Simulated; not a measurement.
**AlH4 (doublet): correlated methods under varied settings at distance Al1–H5 = 1.728 Å**

Aim: run AlH4 (doublet) at one geometry under a spread of methods and options, and see what each costs and gives.

Program: an electronic-structure code, Gaussian basis. Level of theory: the settings change from run to run. These are calculated values, not measurements.

32 further runs of the same task are left out: 8 for a known fault of the program, 2 for a mislabelled method, 17 that didn't finish, 5 set aside as unsound or not needed.

### 1 The geometry

The geometry derives from a PBE0/def2-TZVP stationary point (not a proven minimum). One bond is set to the value named and the two fragments are kept rigid.

5 atoms, charge 0, spin multiplicity 2.

Atoms are counted from 1 here; the program's logs count them from 0.

Bond lengths: Al1–H4 1.595 Å, Al1–H5 1.728 Å, H2–H3 0.766 Å. Angles: H4–Al1–H5 120.0°.

### 2 HF/6-31G

Contents of in.yaml:

```yaml
crystal:
  periodic: [false, false, false]
  atoms:
    - {symbol: Al, position_ang: [-0.062019, 0.003873, -0.132589]}
    - {symbol: H, position_ang: [0.446570, 0.005528, 1.985951]}
    - {symbol: H, position_ang: [-0.319218, -0.005180, 1.956568]}
    - {symbol: H, position_ang: [0.731149, 1.387036, -0.188618]}
    - {symbol: H, position_ang: [0.801697, -1.491048, -0.204636]}
basis:
  gaussian: {orbitals: 6-31G}
magnetization: {spin_polarized: false, initial_magnetization: 1}
hamiltonian: {xc: hf}
accuracy: high
output: {orbitals: {seedname: orbitals}}
```

Launch:

```bash
> dft run in.yaml --threads 1 --pin off --events-out ev --progress --plain --max-ram 2393MiB
```

What it wrote:

```text
Functional definition: HF
  name "HF"
  cite "Fock, Z. Phys. 61, 126 (1930) doi:10.1007/BF01340294"
  parent pbe
  exchange = exact_x
  correlation = 0
482 factors; integrals over basis functions are off by at most 2.9e-9 eV
mean field evaluation 1: about -6641.7227 eV, gradient 8.6e0 eV
mean field evaluation 2: about -6641.7247 eV, gradient 8.6e0 eV
mean field evaluation 4: about -6642.4010 eV, gradient 2.9e-1 eV
mean field evaluation 8: about -6642.4025 eV, gradient 1.7e-3 eV
mean field -6642.40250282 eV, -244.1037895965 hartree, gradient 2.4e-8 eV, S^2 0.750000; 0 other end points of the search recorded, 0 dependent functions left out
reference -6642.40250282 eV, -244.1037895965 hartree; 9, 8 occupied and 12, 13 virtual orbitals, 482 factors
Total energy: -6642.40250282 eV, -244.1037895965 hartree
```

Wall time 0.15 s (1 thread of Arm Neoverse V2, shared host).

### 3 BCCD on UHF/cc-pVDZ

Changes to in.yaml since step 2:

```diff
@@ -9,6 +9,4 @@
 basis:
-  gaussian: {orbitals: 6-31G}
-magnetization: {spin_polarized: false, initial_magnetization: 1}
-hamiltonian: {xc: hf}
-accuracy: high
-output: {orbitals: {seedname: orbitals}}
+  gaussian: {orbitals: cc-pVDZ}
+magnetization: {spin_polarized: true, initial_magnetization: 1}
+correlation: {method: bccd, electrons: valence}
```

The command is unchanged.

What it wrote, cut to the lines that bear on the results:

```text
Functional definition: HF
  name "HF"
  cite "Fock, Z. Phys. 61, 126 (1930) doi:10.1007/BF01340294"
  parent pbe
[...]
350 factors; integrals over basis functions are off by at most 1.6e-3 eV
[...]
mean field -6643.60547388 eV, -244.1479979677 hartree, gradient 3.3e-6 eV, S^2 0.753018; 1 other end points of the search recorded, 0 dependent functions left out
determinant -6643.60547388 eV, -244.1479979677 hartree, with singles and doubles -6646.70851803 eV, -244.2620327369 hartree
determinant -6640.36739270 eV, -244.0290006790 hartree, with singles and doubles -6643.69088529 eV, -244.1511367791 hartree
5 core orbitals not correlated: weight in the atoms' cores, before any rotation towards them, 1.000 or more for the frozen orbitals, at most 0.000 for the correlated occupied ones
reference -6643.60547388 eV, -244.1479979677 hartree; 4, 3 occupied and 29, 30 virtual orbitals, 350 factors
second order -2.34482360 eV of doubles, -0.00000000 eV of singles
cycle   1  -3.10220509 eV  change    8.4e-4 eV  update   2.2e-3
[...]
cycle   7  -3.10163404 eV  change   -2.2e-6 eV  update   4.7e-6
Total energy: -6646.70710793 eV, -244.2619809164 hartree
```

It took 0.57 s on 1 thread of Arm Neoverse V2, shared host.

From the report: ⟨S²⟩ of the determinant 0.753 (pure doublet: 0.75); correlation -3.1016 eV; largest double amplitude 0.04.

### 4 CISD/6-31G

Changes to in.yaml since step 3:

```diff
@@ -9,4 +9,5 @@
 basis:
-  gaussian: {orbitals: cc-pVDZ}
-magnetization: {spin_polarized: true, initial_magnetization: 1}
-correlation: {method: bccd, electrons: valence}
+  gaussian: {orbitals: 6-31G}
+magnetization: {spin_polarized: false, initial_magnetization: 1}
+correlation: {active_space: {ras: {orbitals: [8, 1, 12], electrons: 17, max_holes: 2, max_particles: 2}, fixed_orbitals: true}}
+output: {forces: true}
```

The command is unchanged.

What it wrote, cut to the lines that bear on the results:

```text
Functional definition: HF
  name "HF"
  cite "Fock, Z. Phys. 61, 126 (1930) doi:10.1007/BF01340294"
  parent pbe
[...]
266 factors; integrals over basis functions are off by at most 1.1e-3 eV
[...]
mean field -6642.40242363 eV, -244.1037866862 hartree, gradient 2.0e-6 eV, S^2 0.750000; 0 other end points of the search recorded, 0 dependent functions left out
reference -6642.40242363 eV, -244.1037866862 hartree; 9, 8 occupied and 12, 13 virtual orbitals, 266 factors
state -6644.38784810 eV, -244.1767496898 hartree
[...]
Total energy: -6644.38784810 eV, -244.1767496898 hartree
Atom 0 at    -0.062019     0.003873    -0.132589 Å, force     0.187181    -1.177194    -0.677671 eV/Å
Atom 1 at     0.446570     0.005528     1.985951 Å, force    -0.417880    -0.005983     0.296147 eV/Å
Atom 2 at    -0.319218    -0.005180     1.956568 Å, force     0.464184     0.005791     0.334968 eV/Å
Atom 3 at     0.731149     1.387036    -0.188618 Å, force     0.223515     0.353678    -0.002640 eV/Å
Atom 4 at     0.801697    -1.491048    -0.204636 Å, force    -0.457001     0.823707     0.049196 eV/Å
Dipole moment:    -0.135002     0.049743     0.217110 e Å
```

Run time: 1.2 s. Hardware: 1 thread of Arm Neoverse V2, shared host.

From the report: 24,261 determinants.

### 5 MP2 on UHF/6-31G

Changes to in.yaml since step 4:

```diff
@@ -10,4 +10,3 @@
   gaussian: {orbitals: 6-31G}
-magnetization: {spin_polarized: false, initial_magnetization: 1}
-correlation: {active_space: {ras: {orbitals: [8, 1, 12], electrons: 17, max_holes: 2, max_particles: 2}, fixed_orbitals: true}}
-output: {forces: true}
+magnetization: {spin_polarized: true, initial_magnetization: 1}
+correlation: {method: mp2, electrons: outside_noble_gas}
```

The command is unchanged.

What it wrote:

```text
Functional definition: HF
  name "HF"
  cite "Fock, Z. Phys. 61, 126 (1930) doi:10.1007/BF01340294"
  parent pbe
  exchange = exact_x
  correlation = 0
266 factors; integrals over basis functions are off by at most 1.1e-3 eV
mean field evaluation 1: about -6641.7096 eV, gradient 6.7e0 eV
mean field evaluation 2: about -6641.7115 eV, gradient 6.7e0 eV
mean field evaluation 4: about -6642.3977 eV, gradient 6.3e-1 eV
mean field evaluation 8: about -6642.4133 eV, gradient 7.5e-3 eV
mean field -6642.41330145 eV, -244.1041864387 hartree, gradient 2.3e-6 eV, S^2 0.751412; 0 other end points of the search recorded, 0 dependent functions left out
5 core orbitals not correlated: weight in the atoms' cores, before any rotation towards them, 1.000 or more for the frozen orbitals, at most 0.000 for the correlated occupied ones
reference -6642.41330145 eV, -244.1041864387 hartree; 4, 3 occupied and 12, 13 virtual orbitals, 266 factors
second order -1.35605999 eV of doubles, -0.00000000 eV of singles
Total energy: -6643.76936143 eV, -244.1540207241 hartree
```

Run time: 0.09 s. Hardware: 1 thread of Arm Neoverse V2, shared host.

From the report: ⟨S²⟩ of the determinant 0.751 (pure doublet: 0.75).

### 6 CASSCF(5,3)/cc-pVDZ

Changes to in.yaml since step 5:

```diff
@@ -9,4 +9,4 @@
 basis:
-  gaussian: {orbitals: 6-31G}
-magnetization: {spin_polarized: true, initial_magnetization: 1}
-correlation: {method: mp2, electrons: outside_noble_gas}
+  gaussian: {orbitals: cc-pVDZ}
+magnetization: {spin_polarized: false, initial_magnetization: 1}
+correlation: {active_space: {window: {electrons: 5, orbitals: 3}, states: [{multiplicity: 2, weights: [1, 1]}]}}
```

The command is unchanged.

What it wrote:

```text
Functional definition: HF
  name "HF"
  cite "Fock, Z. Phys. 61, 126 (1930) doi:10.1007/BF01340294"
  parent pbe
  exchange = exact_x
  correlation = 0
701 factors; integrals over basis functions are off by at most 2.1e-7 eV
mean field evaluation 1: about -6642.7216 eV, gradient 9.4e0 eV
mean field evaluation 2: about -6642.7236 eV, gradient 9.4e0 eV
mean field evaluation 4: about -6643.5787 eV, gradient 4.4e-1 eV
mean field evaluation 8: about -6643.5825 eV, gradient 2.7e-4 eV
mean field -6643.58247155 eV, -244.1471526477 hartree, gradient 2.9e-6 eV, S^2 0.750000; 0 other end points of the search recorded, 0 dependent functions left out
reference -6643.58247155 eV, -244.1471526477 hartree; 9, 8 occupied and 29, 30 virtual orbitals, 701 factors
state -6643.28788834 eV, -244.1363269142 hartree
state -6638.23916166 eV, -243.9507896311 hartree
Total energy: -6640.76352500 eV, -244.0435582727 hartree
```

Run time: 0.6 s. Hardware: 1 thread of Arm Neoverse V2, shared host.

From the report: 3 determinants; active occupations (of the averaged states) 2.00, 1.50, 1.50.

### 7 MRCISD+Q(relaxed)(5,5)/STO-3G

Changes to in.yaml since step 6:

```diff
@@ -9,4 +9,5 @@
 basis:
-  gaussian: {orbitals: cc-pVDZ}
+  gaussian: {orbitals: STO-3G}
 magnetization: {spin_polarized: false, initial_magnetization: 1}
-correlation: {active_space: {window: {electrons: 5, orbitals: 3}, states: [{multiplicity: 2, weights: [1, 1]}]}}
+correlation: {method: fic_mrcisd_q_relaxed, electrons: outside_noble_gas, active_space: {window: {electrons: 5, orbitals: 5}, states: [{multiplicity: 2, weights: [0.5, 0.5, 0.5]}]}}
+scf: {lower_state_search: full}
```

Same command.

What it wrote, cut to the lines that bear on the results:

```text
Functional definition: HF
  name "HF"
  cite "Fock, Z. Phys. 61, 126 (1930) doi:10.1007/BF01340294"
  parent pbe
[...]
200 factors; integrals over basis functions are off by at most 2.9e-8 eV
[...]
mean field -6562.28309019 eV, -241.1594554894 hartree, gradient 1.2e-6 eV, S^2 0.750000; 3 other end points of the search recorded, 0 dependent functions left out
reference -6562.28309019 eV, -241.1594554894 hartree; 9, 8 occupied and 4, 5 virtual orbitals, 200 factors
state -6562.91085763 eV, -241.1825255171 hartree
state -6558.29135733 eV, -241.0127620123 hartree
state -6556.71816095 eV, -240.9549481119 hartree
contracted CI cycle   1: correlation 0.00000000 eV, 0.0000000000 hartree, residual 6.43e0 eV
contracted CI cycle   2: correlation -1.06931309 eV, -0.0392965311 hartree, residual 1.10e0 eV
contracted CI cycle   3: correlation -1.09995822 eV, -0.0404227191 hartree, residual 3.23e-1 eV
[...]
contracted CI cycle  12: correlation -1.32584150 eV, -0.0487237765 hartree, residual 2.61e-2 eV
contracted CI cycle  13: correlation -1.32587107 eV, -0.0487248632 hartree, residual 1.67e-2 eV
contracted CI cycle  14: correlation -1.32587254 eV, -0.0487249170 hartree, residual 1.07e-2 eV
contracted CI cycle  15: correlation -1.32587244 eV, -0.0487249133 hartree, residual 8.22e-3 eV
contracted CI cycle  16: correlation -1.32587374 eV, -0.0487249611 hartree, residual 1.45e-2 eV
contracted CI cycle  17: correlation -1.32586218 eV, -0.0487245364 hartree, residual 2.30e-2 eV
contracted CI cycle  18: correlation -1.32587028 eV, -0.0487248340 hartree, residual 4.34e-3 eV
contracted CI cycle  19: correlation -1.32587087 eV, -0.0487248557 hartree, residual 1.67e-3 eV
contracted CI cycle  20: correlation -1.32587096 eV, -0.0487248591 hartree, residual 7.52e-4 eV
state -6556.71816095 eV, -240.9549481119 hartree; corrected -6558.11186917 eV, -241.0061659440 hartree
Total energy: -6560.56957354 eV, -241.0964849139 hartree
```

Wall time 0.57 s (1 thread of Arm Neoverse V2, shared host).

From the report: 100 determinants; active occupations (of the averaged states) 1.98, 1.65, 0.94, 0.35, 0.08.

### 8 CCSDT(Q)/6-31G

Contents of in.yaml:

```yaml
crystal:
  periodic: [false, false, false]
  atoms:
    - {symbol: Al, position_ang: [-0.062019, 0.003873, -0.132589]}
    - {symbol: H, position_ang: [0.446570, 0.005528, 1.985951]}
    - {symbol: H, position_ang: [-0.319218, -0.005180, 1.956568]}
    - {symbol: H, position_ang: [0.731149, 1.387036, -0.188618]}
    - {symbol: H, position_ang: [0.801697, -1.491048, -0.204636]}
basis:
  gaussian: {orbitals: 6-31G, point_charges: [{charge: -0.50, position_ang: [5.697, 0.875, 0.936]}]}
magnetization: {spin_polarized: false, initial_magnetization: 1}
hamiltonian: {xc: {name: B3LYP}, pseudopotentials: {relativity: scalar}}
correlation: {method: ccsdt_q, electrons: outside_noble_gas}
```

The command is unchanged.

What it wrote, cut to the lines that bear on the results:

```text
Functional definition: B3LYP
  name "B3LYP"
  cite "Stephens, Devlin, Chabalowski & Frisch, J. Phys. Chem. 98, 11623 (1994) doi:10.1021/j100096a001"
  cite "Becke, Phys. Rev. A 38, 3098 (1988) doi:10.1103/PhysRevA.38.3098"
  cite "Lee, Yang & Parr, Phys. Rev. B 37, 785 (1988) doi:10.1103/PhysRevB.37.785"
  cite "Vosko, Wilk & Nusair, Can. J. Phys. 58, 1200 (1980) doi:10.1139/p80-159"
[...]
465 factors; integrals over basis functions are off by at most 8.5e-8 eV
[...]
mean field -6670.01793713 eV, -245.1186380892 hartree, gradient 5.0e-6 eV, S^2 0.750000; 0 other end points of the search recorded, 0 dependent functions left out
5 core orbitals not correlated: weight in the atoms' cores, before any rotation towards them, 1.000 or more for the frozen orbitals, at most 0.000 for the correlated occupied ones
reference -6652.96383674 eV, -244.4919114594 hartree; 4, 3 occupied and 12, 13 virtual orbitals, 465 factors
second order -1.44424162 eV of doubles, -0.12016426 eV of singles
cycle   1  -1.94695758 eV  change   -3.9e-1 eV  update   5.4e-2
[...]
cycle  13  -2.16836768 eV  change    6.2e-7 eV  update   3.8e-7
perturbative correction -0.00040961 eV, -0.0000150529 hartree
Total energy: -6655.13261404 eV, -244.5716125549 hartree
Relativity: scalar
```

Run time: 1.2 s. Hardware: 1 thread of Arm Neoverse V2, shared host.

From the report: correlation -2.1688 eV; T1 0.021; largest double amplitude 0.04. The orbitals are Kohn-Sham ones, so correlation energy and T1 don't compare with those on Hartree-Fock orbitals.

### 9 CASCI(5,3)/6-31G

Contents of in.yaml:

```yaml
crystal:
  periodic: [false, false, false]
  atoms:
    - {symbol: Al, position_ang: [-0.062019, 0.003873, -0.132589]}
    - {symbol: H, position_ang: [0.446570, 0.005528, 1.985951]}
    - {symbol: H, position_ang: [-0.319218, -0.005180, 1.956568]}
    - {symbol: H, position_ang: [0.731149, 1.387036, -0.188618]}
    - {symbol: H, position_ang: [0.801697, -1.491048, -0.204636]}
basis:
  gaussian: {orbitals: 6-31G, point_charges: [{charge: -0.50, position_ang: [3.963, -0.900, 0.033]}]}
magnetization: {spin_polarized: false, initial_magnetization: 1}
hamiltonian: {pseudopotentials: {relativity: scalar}}
correlation: {active_space: {window: {electrons: 5, orbitals: 3}, fixed_orbitals: true}}
```

Same command.

What it wrote:

```text
Functional definition: HF
  name "HF"
  cite "Fock, Z. Phys. 61, 126 (1930) doi:10.1007/BF01340294"
  parent pbe
  exchange = exact_x
  correlation = 0
266 factors; integrals over basis functions are off by at most 1.1e-3 eV
mean field evaluation 1: about -6652.4607 eV, gradient 8.5e0 eV
mean field evaluation 2: about -6652.4624 eV, gradient 8.5e0 eV
mean field evaluation 4: about -6653.1082 eV, gradient 3.0e-1 eV
mean field evaluation 8: about -6653.1100 eV, gradient 6.9e-5 eV
mean field -6653.10999645 eV, -244.4972827296 hartree, gradient 2.2e-6 eV, S^2 0.750000; 0 other end points of the search recorded, 0 dependent functions left out
reference -6653.10999645 eV, -244.4972827296 hartree; 9, 8 occupied and 12, 13 virtual orbitals, 266 factors
state -6653.10999645 eV, -244.4972827296 hartree
Total energy: -6653.10999645 eV, -244.4972827296 hartree
Relativity: scalar
```

Run time: 0.12 s. Hardware: 1 thread of Arm Neoverse V2, shared host.

From the report: 3 determinants; active occupations 2.00, 2.00, 1.00. With so small a space the active step adds no correlation: the energy is the mean field's.

### 10 CCSD(T) on UHF/def2-SVPD

Contents of in.yaml:

```yaml
crystal:
  periodic: [false, false, false]
  atoms:
    - {symbol: Al, position_ang: [-0.062019, 0.003873, -0.132589]}
    - {symbol: H, position_ang: [0.446570, 0.005528, 1.985951]}
    - {symbol: H, position_ang: [-0.319218, -0.005180, 1.956568]}
    - {symbol: H, position_ang: [0.731149, 1.387036, -0.188618]}
    - {symbol: H, position_ang: [0.801697, -1.491048, -0.204636]}
basis:
  gaussian: {orbitals: def2-SVPD}
magnetization: {spin_polarized: true, initial_magnetization: 1}
correlation: {method: ccsd_t, electrons: outside_noble_gas}
```

The command is unchanged.

What it wrote, cut to the lines that bear on the results:

```text
Functional definition: HF
  name "HF"
  cite "Fock, Z. Phys. 61, 126 (1930) doi:10.1007/BF01340294"
  parent pbe
[...]
529 factors; integrals over basis functions are off by at most 1.5e-3 eV
[...]
mean field -6641.54926602 eV, -244.0724337225 hartree, gradient 3.8e-6 eV, S^2 0.753254; 1 other end points of the search recorded, 0 dependent functions left out
determinant -6641.54926602 eV, -244.0724337225 hartree, with singles and doubles -6644.80589859 eV, -244.1921127619 hartree
determinant -6638.37458924 eV, -243.9557665028 hartree, with singles and doubles -6641.85252144 eV, -244.0835781535 hartree
5 core orbitals not correlated: weight in the atoms' cores, before any rotation towards them, 1.000 or more for the frozen orbitals, at most 0.000 for the correlated occupied ones
reference -6641.54926602 eV, -244.0724337225 hartree; 4, 3 occupied and 47, 48 virtual orbitals, 529 factors
second order -2.45330668 eV of doubles, -0.00000000 eV of singles
cycle   1  -3.20779825 eV  change   -1.6e-1 eV  update   2.0e-2
[...]
cycle   9  -3.21831111 eV  change    7.0e-7 eV  update   6.0e-6
perturbative correction -0.04793164 eV, -0.0017614553 hartree
Total energy: -6644.81550877 eV, -244.1924659295 hartree
```

Wall time 1.1 s (1 thread of Arm Neoverse V2, shared host).

From the report: ⟨S²⟩ of the determinant 0.753 (pure doublet: 0.75); correlation -3.2662 eV; T1 0.014; largest double amplitude 0.02.

### 11 The runs in one table

Where basis and cores are those of an earlier FCI/6-31G run (-6644.4036 eV), and the state is the same kind, the miss against it is given.

| level | correlated | functions | energy (eV) | from FCI (meV) | time |
| --- | --- | --- | --- | --- | --- |
| HF/6-31G |  | 21 | -6642.4025 | 2001.1 | 0.15 s |
| BCCD on UHF/cc-pVDZ | valence | 38 | -6646.7071 |  | 0.57 s |
| CISD/6-31G | all | 21 | -6644.3878 |  | 1.2 s |
| MP2 on UHF/6-31G | outside noble gas | 21 | -6643.7694 | 634.2 | 0.09 s |
| CASSCF(5,3)/cc-pVDZ (mean of several states) |  | 38 | -6640.7635 |  | 0.6 s |
| MRCISD+Q(relaxed)(5,5)/STO-3G (mean of several states) | outside noble gas | 13 | -6560.5696 |  | 0.57 s |
| CCSDT(Q)/6-31G (beside a point charge, on B3LYP orbitals, relativity set) | outside noble gas | 21 | -6655.1326 |  | 1.2 s |
| CASCI(5,3)/6-31G (beside a point charge, relativity set) |  | 21 | -6653.1100 |  | 0.12 s |
| CCSD(T) on UHF/def2-SVPD | outside noble gas | 56 | -6644.8155 |  | 1.1 s |

### 12 What came out

| quantity | value |
| --- | --- |
| runs | 9 |
| quickest | MP2 on UHF/6-31G, 0.09 s |
| slowest | CISD/6-31G, 1.2 s |

Total energies in different bases, with other cores or another treatment of relativity can't be set against each other. CISD/6-31G took 14 times as long as MP2 on UHF/6-31G; the jobs differ in more than the method. Hartree-Fock, CASSCF and CASCI lack dynamic correlation by design.
